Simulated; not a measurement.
According to r²SCAN (plane waves, PAW), NbAu$_{2}$ in the hexagonal phase (P6/mmm; Au on 2d, Nb on 1a) relaxes to a = 4.664 Å, c = 2.739 Å. Against the elements it lies at -0.17 eV/atom, with no fitted shifts.

Electronic character: metallic (no gap). Gap from r²SCAN with spin–orbit coupling: none (metallic).

An equation-of-state fit gives a bulk modulus of 196 GPa. Bader charges are Au -0.60, Nb +1.21 e.

Measured, for comparison: ΔH_f (eV/atom) -0.14 [room temperature; 298 K; as given in Amanda Wang, Ryan Kingsbury, Matthew McDermott et al., Scientific Reports (2021), doi:10.1038/s41598-021-94550-5] against -0.17. The calculation is for a static lattice.

The workflow started from an entry of the Crystallography Open Database (COD). Its standing as an ambient phase is unchecked. Symmetry was held in the r²SCAN relaxation; its stability against distortions is not shown here. The run is not spin-polarised. Axis ratios of metals converge slowly with the k-mesh, so a and c are less sure than the volume. The references are the lowest solids computed at this level, not always the standard phases. Spin–orbit coupling is left out wherever it is not named.

Potentials: the later of the program's two PAW sets.
